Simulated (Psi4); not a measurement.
# CO (carbon monoxide): TPSS/aug-cc-pVTZ, part 1 of 2

What is the vertical ionisation energy of CO (carbon monoxide) at TPSS/aug-cc-pVTZ? 

The calculation is run with Psi4 1.11.

2 further runs of the same task are left out: 2 set aside as unsound or not needed.

**Measured values to compare with.**

NIST CCCBDB quotes, for the gas: vertical ionisation energy 14.01 eV; dipole moment 0.11 D.

The runs below are set against these values where they give the same quantity.

## (1) The molecule

CO has 2 atoms, charge 0, and is taken as a singlet. SMILES: `[C-]#[O+]`. The coordinates come from a PBE0-D4/def2-TZVP relaxation.

Bond lengths: C1–O2 1.123 Å.

## (2) Energy and gradient at TPSS/aug-cc-pVTZ

Input file job.json:

```json
{
  "schema_name": "qcschema_input",
  "schema_version": 1,
  "molecule": {
    "schema_name": "qcschema_molecule",
    "schema_version": 2,
    "symbols": ["C", "O"],
    "geometry": [0.90687957, -0.29309652, 0.4671403, -0.90687957, 0.29309652, -0.4671403],
    "molecular_charge": 0,
    "molecular_multiplicity": 1,
    "fix_symmetry": "c1",
    "fix_com": true,
    "fix_orientation": true
  },
  "driver": "gradient",
  "model": {
    "method": "tpss",
    "basis": "aug-cc-pVTZ"
  },
  "keywords": {
    "puream": true,
    "e_convergence": 1e-09,
    "d_convergence": 1e-08,
    "scf_type": "pk",
    "dft_radial_points": 99,
    "dft_spherical_points": 590
  }
}
```

Launch:

```sh
$ psi4 --qcschema job.json -n 1 --memory 1600MB
```

stdout:

```text
Psi4 1.11 release

gradient() will perform analytic gradient computation.

   => Loading Basis Set <=

    Name: AUG-CC-PVTZ
    Role: ORBITAL
    Keyword: BASIS

         ---------------------------------------------------------
                                   SCF
                              RKS Reference
                        1 Threads,   1525 MiB Core
         ---------------------------------------------------------

  ==> Geometry <==

    Molecular point group: c1
    Full point group: C_inf_v

    Geometry (in Bohr), charge = 0, multiplicity = 1:

       Center              X                  Y                   Z               Mass
    ------------   -----------------  -----------------  -----------------  -----------------
         C            0.906879570000    -0.293096520000     0.467140300000    12.000000000000
         O           -0.906879570000     0.293096520000    -0.467140300000    15.994914619570

  Running in c1 symmetry.

  Rotational constants: A = ************  B =      1.90881  C =      1.90881 [cm^-1]
  Rotational constants: A = ************  B =  57224.62172  C =  57224.62172 [MHz]
  Nuclear repulsion =   22.611783245024757

  Charge       = 0
  Multiplicity = 1
  Electrons    = 14
  Nalpha       = 7
  Nbeta        = 7

  ==> Algorithm <==

  SCF Algorithm Type is PK.
  DIIS enabled.
  MOM disabled.
  Fractional occupation disabled.
  Guess Type is SAD.
  Energy threshold   = 1.00e-09
  Density threshold  = 1.00e-08
  Integral threshold = 1.00e-12

  ==> Primary Basis <==

  Basis Set: AUG-CC-PVTZ
    Blend: AUG-CC-PVTZ
    Number of shells: 28
    Number of basis functions: 92
    Number of Cartesian functions: 110
    Spherical Harmonics?: true
    Max angular momentum: 3

  ==> DFT Potential <==

   => LibXC <=

    Version 7.1.2

   => Composite Functional: TPSS <=

    TPSS Meta-GGA XC Functional

    Deriv               =              1
    GGA                 =           TRUE
    Meta                =           TRUE

    Exchange Hybrid     =          FALSE
    MP2 Hybrid          =          FALSE

   => Exchange Functionals <=

    1.0000   XC_MGGA_X_TPSS

   => Correlation Functionals <=

    1.0000   XC_MGGA_C_TPSS

   => LibXC Density Thresholds  <==

    XC_MGGA_C_TPSS:  1.00E-15
    XC_MGGA_X_TPSS:  1.00E-15

   => Molecular Quadrature <=

    Radial Scheme          =       TREUTLER
    Pruning Scheme         =           NONE
    Nuclear Scheme         =       TREUTLER

    Blocking Scheme        =         OCTREE
    BS radius alpha        =              1
    Pruning alpha          =              1
    Radial Points          =             99
    Spherical Points       =            590
    Total Points           =         115259
    Total Blocks           =            924
    Max Points             =            256
    Max Functions          =             92
    Weights Tolerance      =       1.00E-15

  ==> Integral Setup <==

  Using in-core PK algorithm.
   Calculation information:
      Number of atoms:                   2
      Number of AO shells:              28
      Number of primitives:             60
      Number of atomic orbitals:       110
      Number of basis functions:        92

      Integral cutoff                 1.00e-12
      Number of threads:                 1

  Performing in-core PK
  Using 18305562 doubles for integral storage.
  We computed 82621 shell quartets total.
  Whereas there are 82621 unique shell quartets.

  ==> DiskJK: Disk-Based J/K Matrices <==

    J tasked:                  Yes
    K tasked:                   No
    wK tasked:                  No
    Memory [MiB]:              546
    Schwarz Cutoff:          1E-12

  Cached 50.0% of DFT collocation blocks in 0.362 [GiB].

  Minimum eigenvalue in the overlap matrix is 4.7102040790E-04.
  Reciprocal condition number of the overlap matrix is 9.4072537557E-05.
    Using symmetric orthogonalization.

  ==> Pre-Iterations <==

  SCF Guess: Superposition of Atomic Densities via on-the-fly atomic UHF (no occupation information).

   -------------------------
    Irrep   Nso     Nmo
   -------------------------
     A         92      92
   -------------------------
    Total      92      92
   -------------------------

  ==> Iterations <==

                        Total Energy        Delta E     RMS |[F,P]|

   @RKS iter SAD:  -112.91196503152142   -1.12912e+02   0.00000e+00
   @RKS iter   1:  -113.28383848226380   -3.71873e-01   5.47173e-03 DIIS/ADIIS
   @RKS iter   2:  -113.07929901470128    2.04539e-01   9.71118e-03 DIIS/ADIIS
   @RKS iter   3:  -113.33252326055225   -2.53224e-01   3.20168e-03 DIIS/ADIIS
   @RKS iter   4:  -113.37032587501406   -3.78026e-02   2.21877e-04 DIIS/ADIIS
   @RKS iter   5:  -113.37048930118220   -1.63426e-04   6.09073e-05 DIIS
   @RKS iter   6:  -113.37050243561195   -1.31344e-05   6.41436e-06 DIIS
   @RKS iter   7:  -113.37050255836921   -1.22757e-07   3.99888e-07 DIIS
   @RKS iter   8:  -113.37050255889960   -5.30392e-10   2.93874e-08 DIIS
   @RKS iter   9:  -113.37050255890250   -2.89901e-12   1.22185e-09 DIIS
  Energy and wave function converged.

  ==> Post-Iterations <==

   Electrons on quadrature grid:
      Ntotal   =   13.9999999921 ; deviation = -7.919e-09

    Orbital Energies [Eh]
    ---------------------

    Doubly Occupied:

       1A    -18.992705     2A    -10.100054     3A     -1.099565
       4A     -0.527825     5A     -0.438368     6A     -0.438368
       7A     -0.339927

    Virtual:

       8A     -0.065184     9A     -0.065184    10A      0.019328
      11A      0.045044    12A      0.050394    13A      0.050394
      14A      0.122799    15A      0.135541    16A      0.135541
      17A      0.187739    18A      0.203340    19A      0.203340
      20A      0.294021    21A      0.310894    22A      0.310894
      23A      0.377113    24A      0.377113    25A      0.394699
      26A      0.525159    27A      0.563109    28A      0.568839
      29A      0.568839    30A      0.655857    31A      0.655857
      32A      0.801744    33A      0.841173    34A      0.841173
      35A      0.877284    36A      0.877284    37A      0.912815
      38A      0.912815    39A      1.031357    40A      1.031357
      41A      1.069519    42A      1.105477    43A      1.105477
      44A      1.164821    45A      1.260501    46A      1.266980
      47A      1.266980    48A      1.860681    49A      1.860681
      50A      1.880060    51A      1.880060    52A      1.988340
      53A      1.988340    54A      2.034714    55A      2.149847
      56A      2.261990    57A      2.261990    58A      2.311795
      59A      2.311795    60A      2.371964    61A      2.634981
      62A      2.634981    63A      3.050792    64A      3.050793
      65A      3.131300    66A      3.131300    67A      3.158352
      68A      3.313212    69A      3.313212    70A      3.439295
      71A      3.439295    72A      3.539946    73A      3.539946
      74A      3.620156    75A      3.959049    76A      4.779754
      77A      4.779754    78A      4.821383    79A      6.019333
      80A      6.019333    81A      6.303197    82A      6.303198
      83A      6.453992    84A      6.453995    85A      6.639929
      86A      6.639929    87A      6.713041    88A      6.873563
      89A      6.873563    90A      7.040146    91A     11.899134
      92A     14.596994

    Final Occupation by Irrep:
              A
    DOCC [     7 ]
    NA   [     7 ]
    NB   [     7 ]

  @RKS Final Energy:  -113.37050255890250

   => Energetics <=

    Nuclear Repulsion Energy =             22.6117832450247569
    One-Electron Energy =                -198.5560271937766004
    Two-Electron Energy =                  76.4905878383353439
    DFT Exchange-Correlation Energy =     -13.9168464484859946
    Empirical Dispersion Energy =           0.0000000000000000
    VV10 Nonlocal Energy =                  0.0000000000000000
    Total Energy =                       -113.3705025589025013

Computation Completed

Properties will be evaluated at   0.000000,   0.000000,   0.000000 [a0]

Properties computed using the SCF density matrix

 Multipole Moments:

 ------------------------------------------------------------------------------------
     Multipole            Electronic (a.u.)      Nuclear  (a.u.)        Total (a.u.)
 ------------------------------------------------------------------------------------

 L = 1.  Multiply by 2.5417464519 to convert [e a0] to [Debye]
 Dipole X            :          1.7436954           -1.8137591           -0.0700637
 Dipole Y            :         -0.5635490            0.5861930            0.0226441
 Dipole Z            :          0.8981903           -0.9342806           -0.0360903
 Magnitude           :                                                    0.0820012

 ------------------------------------------------------------------------------------

	total time  =         16 seconds =       0.27 minutes

         ------------------------------------------------------------
                                   SCF GRAD
         ------------------------------------------------------------

  ==> Geometry <==

    Molecular point group: c1
    Full point group: C_inf_v

    Geometry (in Bohr), charge = 0, multiplicity = 1:

       Center              X                  Y                   Z               Mass
    ------------   -----------------  -----------------  -----------------  -----------------
         C            0.906879570000    -0.293096520000     0.467140300000    12.000000000000
         O           -0.906879570000     0.293096520000    -0.467140300000    15.994914619570

  Nuclear repulsion =   22.611783245024757

  ==> Basis Set <==

  Basis Set: AUG-CC-PVTZ
    Blend: AUG-CC-PVTZ
    Number of shells: 28
    Number of basis functions: 92
    Number of Cartesian functions: 110
    Spherical Harmonics?: true
    Max angular momentum: 3

  ==> DirectJKGrad: Integral-Direct SCF Gradients <==

    Gradient:                    1
    J tasked:                  Yes
    K tasked:                   No
    wK tasked:                  No
    Integrals threads:           1
    Schwarz Cutoff:          1E-12

  ==> DFT Potential <==

   => LibXC <=

    Version 7.1.2

   => Composite Functional: TPSS <=

    TPSS Meta-GGA XC Functional

    Deriv               =              1
    GGA                 =           TRUE
    Meta                =           TRUE

    Exchange Hybrid     =          FALSE
    MP2 Hybrid          =          FALSE

   => Exchange Functionals <=

    1.0000   XC_MGGA_X_TPSS

   => Correlation Functionals <=

    1.0000   XC_MGGA_C_TPSS

   => LibXC Density Thresholds  <==

    XC_MGGA_C_TPSS:  1.00E-15
    XC_MGGA_X_TPSS:  1.00E-15

   => Molecular Quadrature <=

    Radial Scheme          =       TREUTLER
    Pruning Scheme         =           NONE
    Nuclear Scheme         =       TREUTLER

    Blocking Scheme        =         OCTREE
    BS radius alpha        =              1
    Pruning alpha          =              1
    Radial Points          =             99
    Spherical Points       =            590
    Total Points           =         115259
    Total Blocks           =            924
    Max Points             =            256
    Max Functions          =             92
    Weights Tolerance      =       1.00E-15

  -Total Gradient:
     Atom            X                  Y                   Z
    ------   -----------------  -----------------  -----------------
       1       -0.024141205140     0.007802252305    -0.012435311352
       2        0.024141398452    -0.007802314782     0.012435410928

	total time  =          7 seconds =       0.12 minutes

    Psi4 run time: 0:00:22.97
```

The result, in JSON:

```text
{
 "driver": "gradient",
 "model": {
  "method": "tpss",
  "basis": "aug-cc-pVTZ"
 },
 "success": true,
 "return_result": [-0.024141205140189137, 0.00780225230477094, -0.012435311351811584, 0.024141398452174667, -0.007802314781890168, 0.012435410928451684],
 "properties": {
  "calcinfo_nbasis": 92,
  "calcinfo_nmo": 92,
  "calcinfo_nalpha": 7,
  "calcinfo_nbeta": 7,
  "calcinfo_natom": 2,
  "nuclear_repulsion_energy": 22.611783245024757,
  "return_energy": -113.3705025589025,
  "return_gradient": [-0.024141205140189137, 0.00780225230477094, -0.012435311351811584, 0.024141398452174667, -0.007802314781890168, 0.012435410928451684],
  "scf_one_electron_energy": -198.5560271937766,
  "scf_two_electron_energy": 76.49058783833534,
  "scf_xc_energy": -13.916846448485995,
  "scf_dipole_moment": [-0.07006372124704585, 0.022644057221186564, -0.03609033530492556],
  "scf_total_energy": -113.3705025589025,
  "scf_total_gradient": [-0.024141205140189137, 0.00780225230477094, -0.012435311351811584, 0.024141398452174667, -0.007802314781890168, 0.012435410928451684],
  "scf_iterations": 9
 }
}
```

It took 25 s on 1 thread of Intel Xeon Platinum 8259CL at 2.50GHz (Skylake/Cascade Lake), shared host; peak memory 0.74 GiB.

(Continued in part 2 of 2.)
